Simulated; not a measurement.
**SiNH₄ (quartet): trial inputs and their diagnosis at distance Si1–H5 along a hydrogen transfer = 1.534 Å**

2 inputs are run for SiNH₄ (quartet) as typed; the log has to tell whether the result can be used and what must change.

The runs use an electronic-structure code, Gaussian basis; the settings change from run to run.

### 1 The system

The geometry derives from fragments relaxed apart (PBE0/def2-TZVP) and kept rigid, so it is no stationary point. A hydrogen atom is moved between rigid fragments.

6 atoms, charge 0, spin multiplicity 4.

Atoms are counted from 1 here; the program's logs count them from 0.

Bond lengths: Si1–H2 1.485 Å, Si1–H3 1.485 Å, Si1–H4 1.485 Å, Si1–H5 1.534 Å. Angles: H2–Si1–H3 109.5°, H2–Si1–H4 109.5°, H2–Si1–H5 109.5°, H3–Si1–H4 109.5°, H3–Si1–H5 109.5°, H4–Si1–H5 109.5°.

Coordinates:

```xyz
6
charge 0, multiplicity 4
Si   -0.8735    0.0000    0.0000
H    -1.3684    1.3997    0.0000
H    -1.3684   -0.6999    1.2122
H    -1.3684   -0.6999   -1.2122
H     0.6605    0.0000    0.0000
N     1.9995    0.0000    0.0000
```

### 2 Attempt 1

in.yaml

```yaml
crystal:
  periodic: [false, false, false]
  atoms:
    - {symbol: Si, position_ang: [-0.873538, 0.000000, 0.000000]}
    - {symbol: H, position_ang: [-1.368410, 1.399708, 0.000000]}
    - {symbol: H, position_ang: [-1.368409, -0.699854, 1.212183]}
    - {symbol: H, position_ang: [-1.368410, -0.699854, -1.212183]}
    - {symbol: H, position_ang: [0.660462, 0.000000, 0.000000]}
    - {symbol: N, position_ang: [1.999462, 0.000000, 0.000000]}
basis:
  gaussian: {orbitals: cc-pVDZ}
magnetization: {spin_polarized: false, initial_magnetization: 3}
hamiltonian: {xc: r2scan}
correlation: {method: fic_mrcisd_q, electrons: all, active_space: {window: {electrons: 5, orbitals: 5}}}
```

Command:

```
$ dft run in.yaml --threads 1 --pin off --events-out ev --progress --plain --max-ram 2393MiB
```

Standard output:

```text
Error: invalid value for `correlation.active_space`: it starts from restricted Hartree–Fock orbitals; set hamiltonian.xc: hf without magnetization.spin_polarized
```

It took 0.03 s on 1 thread of Arm Neoverse V2, shared host.

What is wrong: The run was refused. An active space is asked on a functional's orbitals. Cure: start from Hartree-Fock.

### 3 Attempt 2

in.yaml

```yaml
crystal:
  periodic: [false, false, false]
  atoms:
    - {symbol: Si, position_ang: [-0.462276, 0.000000, 0.000000]}
    - {symbol: H, position_ang: [-0.724163, 0.740725, 0.000000]}
    - {symbol: H, position_ang: [-0.724162, -0.370363, 0.641487]}
    - {symbol: H, position_ang: [-0.724163, -0.370363, -0.641487]}
    - {symbol: H, position_ang: [0.349516, 0.000000, 0.000000]}
    - {symbol: N, position_ang: [1.058115, 0.000000, 0.000000]}
basis:
  gaussian: {orbitals: cc-pVDZ}
magnetization: {spin_polarized: false, initial_magnetization: 3}
correlation: {method: mp2, electrons: valence}
scf: {lower_state_search: off}
```

The command is unchanged.

Standard output:

```text
Functional definition: HF
  name "HF"
  cite "Fock, Z. Phys. 61, 126 (1930) doi:10.1007/BF01340294"
  parent pbe
  exchange = exact_x
  correlation = 0
these checks for a lower state are left out or cut short: stability, starts, cluster_reference, orbital_swaps, neighbouring_geometries, increment
489 factors; integrals over basis functions are off by at most 4.0e-4 eV
mean field evaluation 1: about -9326.9959 eV, gradient 1.8e1 eV
mean field evaluation 2: about -9327.0019 eV, gradient 1.8e1 eV
mean field evaluation 4: about -9329.3248 eV, gradient 3.8e0 eV
mean field evaluation 8: about -9329.5678 eV, gradient 1.2e-1 eV
a density is far from that of the atoms, so the factors are made again for it
514 factors; integrals over basis functions are off by at most 3.8e-4 eV
mean field evaluation 16: about -9329.5683 eV, gradient 2.1e-6 eV
mean field -9329.56829514 eV, -342.8553110378 hartree, gradient 2.2e-6 eV, S^2 3.750000; 1 other end points of the search recorded, 0 dependent functions left out
6 core orbitals not correlated: weight in the atoms' cores, before any rotation towards them, 0.998 or more for the frozen orbitals, at most 0.001 for the correlated occupied ones
reference -9329.56829514 eV, -342.8553110378 hartree; 8, 5 occupied and 38, 41 virtual orbitals, 514 factors
second order -6.51422649 eV of doubles, -0.15867732 eV of singles
Total energy: -9336.24119895 eV, -343.1005357299 hartree
Checks for a lower state left out: stability, starts, cluster_reference, orbital_swaps, neighbouring_geometries, increment
```

It took 0.45 s on 1 thread of Arm Neoverse V2, shared host.

What is wrong: The run converged, which proves nothing about the input. The coordinates are scaled by the bohr-ångström factor. The shortest distance is 0.71 Å, against 1.34 Å in the geometry of step 1. Its energy belongs to another geometry. To mend it, restore the coordinates in ångström.

### 4 Summary

```csv
attempt,level,ended,cause,time
1,"MRCISD+Q(5,5)/cc-pVDZ",refused,an active space is asked on a functional's orbitals,0.03 s
2,MP2 on ROHF/cc-pVDZ,converged,the coordinates are scaled by the bohr-ångström factor,0.45 s
```

1 refused, 1 converged. The input that converges on a wrong geometry or spin is the dangerous one: no error points at it, so geometry and ⟨S²⟩ have to be checked.
